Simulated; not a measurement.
**BNH (doublet): one geometry, many settings at scale of all distances = 1.000**

Aim: run BNH (doublet) at one geometry under a spread of methods and options, and see what each costs and gives.

Program: an electronic-structure code, Gaussian basis. Level of theory: the settings change from run to run. These are calculated values, not measurements.

18 further runs of the same task are left out: 1 for a mislabelled method, 2 for a known fault of the program, 10 that didn't finish, 5 set aside as unsound or not needed.

## 1. What is computed

The geometry derives from a PBE0/def2-TZVP stationary point (not a proven minimum). All distances are scaled together.

3 atoms, charge 0, spin multiplicity 2.

Atoms are counted from 1 here; the program's logs count them from 0.

Bond lengths: B1–N2 1.234 Å, N2–H3 0.993 Å. Angles: B1–N2–H3 180.0°.

## 2. BCCD(T)/6-31G

in.yaml

```yaml
crystal:
  periodic: [false, false, false]
  atoms:
    - {symbol: B, position_ang: [0.000000, 0.000000, 1.153245]}
    - {symbol: N, position_ang: [0.000000, 0.000000, -0.080303]}
    - {symbol: H, position_ang: [0.000000, 0.000000, -1.072942]}
basis:
  gaussian: {orbitals: 6-31G, point_charges: [{charge: 0.50, position_ang: [4.885, 0.110, 0.889]}]}
magnetization: {spin_polarized: true, initial_magnetization: 1}
hamiltonian: {xc: {name: PBE0}}
correlation: {method: bccd_t, electrons: all, diis_vectors: 4}
```

Started as:

```
> dft run in.yaml --threads 1 --pin off --events-out ev --progress --plain --max-ram 2393MiB
```

Standard output (excerpt; [...] marks lines left out):

```text
Functional definition: PBE0
  name "PBE0"
  cite "Adamo & Barone, J. Chem. Phys. 110, 6158 (1999) doi:10.1063/1.478522"
  cite "Perdew, Burke & Ernzerhof, Phys. Rev. Lett. 77, 3865 (1996) doi:10.1103/PhysRevLett.77.3865"
  parent pbe
[...]
290 factors; integrals over basis functions are off by at most 1.8e-4 eV
[...]
mean field -2176.74186492 eV, -79.9937880873 hartree, gradient 4.3e-6 eV, S^2 0.773205; 2 other end points of the search recorded, 0 dependent functions left out
reference -2166.49243518 eV, -79.6171284916 hartree; 7, 6 occupied and 13, 14 virtual orbitals, 290 factors
second order -4.46417972 eV of doubles, -0.13324945 eV of singles
cycle   1  -4.35048262 eV  change    2.4e-1 eV  update   8.6e-2
[...]
cycle  14  -4.63571309 eV  change    8.3e-6 eV  update   4.1e-6
perturbative correction -0.18877899 eV, -0.0069374999 hartree
Total energy: -2171.31692726 eV, -79.7944253053 hartree
```

It took 0.72 s on 1 thread of Arm Neoverse V2, shared host.

From the report: ⟨S²⟩ of the determinant 0.773 (pure doublet: 0.75); correlation -4.8245 eV; largest double amplitude 0.08.

## 3. CASCI(7,4)/STO-3G

in.yaml

```yaml
crystal:
  periodic: [false, false, false]
  atoms:
    - {symbol: B, position_ang: [0.000000, 0.000000, 1.153245]}
    - {symbol: N, position_ang: [0.000000, 0.000000, -0.080303]}
    - {symbol: H, position_ang: [0.000000, 0.000000, -1.072942]}
basis:
  gaussian: {orbitals: STO-3G}
magnetization: {spin_polarized: false, initial_magnetization: 1}
hamiltonian: {pseudopotentials: {relativity: none}}
correlation: {active_space: {window: {electrons: 7, orbitals: 4}, fixed_orbitals: true, states: [{multiplicity: 2, weights: [1, 1]}]}}
accuracy: high
scf: {lower_state_search: off}
output: {forces: true}
```

Launched as before.

Standard output (excerpt; [...] marks lines left out):

```text
Functional definition: HF
  name "HF"
  cite "Fock, Z. Phys. 61, 126 (1930) doi:10.1007/BF01340294"
  parent pbe
[...]
169 factors; integrals over basis functions are off by at most 6.6e-9 eV
[...]
mean field -2138.54796730 eV, -78.5901882383 hartree, gradient 6.9e-8 eV, S^2 0.750000; 0 other end points of the search recorded, 0 dependent functions left out
reference -2138.54796730 eV, -78.5901882383 hartree; 7, 6 occupied and 4, 5 virtual orbitals, 169 factors
state -2138.54796730 eV, -78.5901882383 hartree
state -2132.46439228 eV, -78.3666209801 hartree
[...]
Total energy: -2135.50617979 eV, -78.4784046092 hartree
Atom 0 at     0.000000     0.000000     1.153245 Å, force    -0.000000    -0.000000     1.805387 eV/Å
Atom 1 at     0.000000     0.000000    -0.080303 Å, force     0.000000     0.000000    -0.294417 eV/Å
Atom 2 at     0.000000     0.000000    -1.072942 Å, force    -0.000000    -0.000000    -1.510969 eV/Å
Dipole moment:    -0.000000     0.000000    -0.378313 e Å
Checks for a lower state left out: starts, cluster_reference, orbital_swaps, neighbouring_geometries, increment
```

Wall time 0.09 s (1 thread of Arm Neoverse V2, shared host).

From the report: 2 determinants; active occupations (of the averaged states) 2.00, 2.00, 1.50, 1.50.

## 4. MRCISD+Q(3,8)/6-31G

in.yaml

```yaml
crystal:
  periodic: [false, false, false]
  atoms:
    - {symbol: B, position_ang: [0.000000, 0.000000, 1.153245]}
    - {symbol: N, position_ang: [0.000000, 0.000000, -0.080303]}
    - {symbol: H, position_ang: [0.000000, 0.000000, -1.072942]}
basis:
  gaussian: {orbitals: 6-31G}
magnetization: {spin_polarized: false, initial_magnetization: 1}
correlation: {method: fic_mrcisd_q, electrons: valence, active_space: {window: {electrons: 3, orbitals: 8}, states: [{multiplicity: 2, weights: [0.5, 1, 0.5]}, {multiplicity: 4, weights: [1]}], root: 1}}
```

The command is unchanged.

Standard output (excerpt; [...] marks lines left out):

```text
Functional definition: HF
  name "HF"
  cite "Fock, Z. Phys. 61, 126 (1930) doi:10.1007/BF01340294"
  parent pbe
[...]
452 factors; integrals over basis functions are off by at most 1.1e-7 eV
[...]
mean field -2166.49285527 eV, -79.6171439297 hartree, gradient 1.4e-6 eV, S^2 0.750000; 4 other end points of the search recorded, 0 dependent functions left out
reference -2166.49285527 eV, -79.6171439297 hartree; 7, 6 occupied and 13, 14 virtual orbitals, 452 factors
state -2167.07273219 eV, -79.6384540134 hartree
state -2164.93313699 eV, -79.5598253399 hartree
state -2160.66025086 eV, -79.4027996711 hartree
contracted CI cycle   1: correlation 0.00000000 eV, 0.0000000000 hartree, residual 1.60e1 eV
contracted CI cycle   2: correlation -3.46187087 eV, -0.1272214080 hartree, residual 3.29e0 eV
contracted CI cycle   3: correlation -3.69586458 eV, -0.1358205180 hartree, residual 9.86e-1 eV
[...]
contracted CI cycle   2: correlation -2.78176989 eV, -0.1022281578 hartree, residual 2.77e0 eV
contracted CI cycle   3: correlation -2.95573608 eV, -0.1086212976 hartree, residual 9.65e-1 eV
contracted CI cycle   4: correlation -2.98738252 eV, -0.1097842827 hartree, residual 5.30e-1 eV
contracted CI cycle   5: correlation -3.00125716 eV, -0.1102941664 hartree, residual 3.97e-1 eV
contracted CI cycle   6: correlation -3.00666268 eV, -0.1104928156 hartree, residual 1.86e-1 eV
contracted CI cycle   7: correlation -3.00746273 eV, -0.1105222169 hartree, residual 5.31e-2 eV
contracted CI cycle   8: correlation -3.00752380 eV, -0.1105244610 hartree, residual 1.38e-2 eV
contracted CI cycle   9: correlation -3.00752717 eV, -0.1105245851 hartree, residual 3.48e-3 eV
contracted CI cycle  10: correlation -3.00752738 eV, -0.1105245927 hartree, residual 8.56e-4 eV
state -2161.91002083 eV, -79.4487278704 hartree; corrected -2165.18378633 eV, -79.5690365334 hartree
Total energy: -2167.99616873 eV, -79.6723896804 hartree
```

Wall time 5.5 s (1 thread of Arm Neoverse V2, shared host).

From the report: 78 determinants; active occupations (of the averaged states) 1.29, 1.14, 0.38, 0.18, 0.01, 0.00, 0.00, 0.00.

## 5. CCSDTQ on ROHF/STO-3G

in.yaml

```yaml
crystal:
  periodic: [false, false, false]
  atoms:
    - {symbol: B, position_ang: [0.000000, 0.000000, 1.153245]}
    - {symbol: N, position_ang: [0.000000, 0.000000, -0.080303]}
    - {symbol: H, position_ang: [0.000000, 0.000000, -1.072942]}
basis:
  gaussian: {orbitals: STO-3G}
magnetization: {spin_polarized: false, initial_magnetization: 1}
correlation: {method: ccsdtq, electrons: valence}
scf: {lower_state_search: light}
```

Launched as before.

Standard output (excerpt; [...] marks lines left out):

```text
Functional definition: HF
  name "HF"
  cite "Fock, Z. Phys. 61, 126 (1930) doi:10.1007/BF01340294"
  parent pbe
[...]
167 factors; integrals over basis functions are off by at most 2.1e-8 eV
[...]
mean field -2138.54796730 eV, -78.5901882382 hartree, gradient 1.5e-6 eV, S^2 0.750000; 2 other end points of the search recorded, 0 dependent functions left out
[...]
determinant -2138.54796730 eV, -78.5901882382 hartree, with singles and doubles -2142.05669219 eV, -78.7191314998 hartree
determinant -2135.63901167 eV, -78.4832860909 hartree, with singles and doubles -2138.02690415 eV, -78.5710395208 hartree
2 core orbitals not correlated: weight in the atoms' cores, before any rotation towards them, 1.000 or more for the frozen orbitals, at most 0.000 for the correlated occupied ones
reference -2138.54796730 eV, -78.5901882382 hartree; 5, 4 occupied and 4, 5 virtual orbitals, 167 factors
second order -2.98706361 eV of doubles, -0.03301518 eV of singles
cycle   1  -3.10307536 eV  change   -8.0e-2 eV  update   1.2e-1
[...]
cycle  18  -3.66538192 eV  change   -2.7e-7 eV  update   9.3e-8
Total energy: -2142.21334921 eV, -78.7248885391 hartree
```

Wall time 11 s (1 thread of Arm Neoverse V2, shared host); peak memory 0.25 GiB.

From the report: correlation -3.6654 eV; T1 0.030; largest double amplitude 0.13.

## 6. The runs in one table

```tsv
level	correlated	functions	energy (eV)	time
BCCD(T)/6-31G (beside a point charge, on PBE0 orbitals)	all	20	-2171.3169	0.72 s
CASCI(7,4)/STO-3G (mean of several states)		11	-2135.5062	0.09 s
MRCISD+Q(3,8)/6-31G (excited root 1 of an average)	valence	20	-2167.9962	5.5 s
CCSDTQ on ROHF/STO-3G	valence	11	-2142.2133	11 s
```

## 7. Outcome

| quantity | value |
| --- | --- |
| runs | 4 |
| quickest | CASCI(7,4)/STO-3G (mean of several states), 0.09 s |
| slowest | CCSDTQ on ROHF/STO-3G, 11 s |

In words: Total energies in different bases, with other cores or another treatment of relativity can't be set against each other. CCSDTQ on ROHF/STO-3G took 117 times as long as CASCI(7,4)/STO-3G (mean of several states); the jobs differ in more than the method.
